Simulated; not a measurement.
In the unnamed program at the PBEsol level (PAW), Na in the bcc (W type) structure (Im-3m) relaxes to a = 4.171 Å.

Electronic character: metallic (no gap).

The bulk modulus is 7.9 GPa. The relaxed-ion elastic constants in GPa are C11 = 8.8, C12 = 7.4, C44 = 6.4. The elastic constants imply a Debye temperature near 165 K. The phonon dispersion is stable (no imaginary branch).

Measured, for comparison: a (Å) 4.214 [static lattice; 0 K; as given in Daniel Mejia-Rodriguez, S. B. Trickey, Physical review. B. (2018), arXiv:1807.09216] against 4.171; B₀ (GPa) 7.9 [static lattice; 0 K; as given in Daniel Mejia-Rodriguez, S. B. Trickey, Physical review. B. (2018), arXiv:1807.09216] against 7.9; C11 (GPa) 8.2 [temperature not stated; as given in arXiv:1601.06701] against 8.8. The calculation is for a static lattice.

The PBEsol relaxation kept the symmetry of its start. As this level gives no gap, shear constants depend on the k-mesh and smearing (Fermi–Dirac, 0.1 eV here). As this level gives no gap, phonon frequencies hold no LO–TO term and depend on the k-mesh and smearing (Fermi–Dirac, 0.1 eV here).

Potentials: the earlier of the program's two PAW sets. The files were generated under PBE; for other functionals the program regenerates the frozen cores, and for LDA and PBEsol the local potential too.
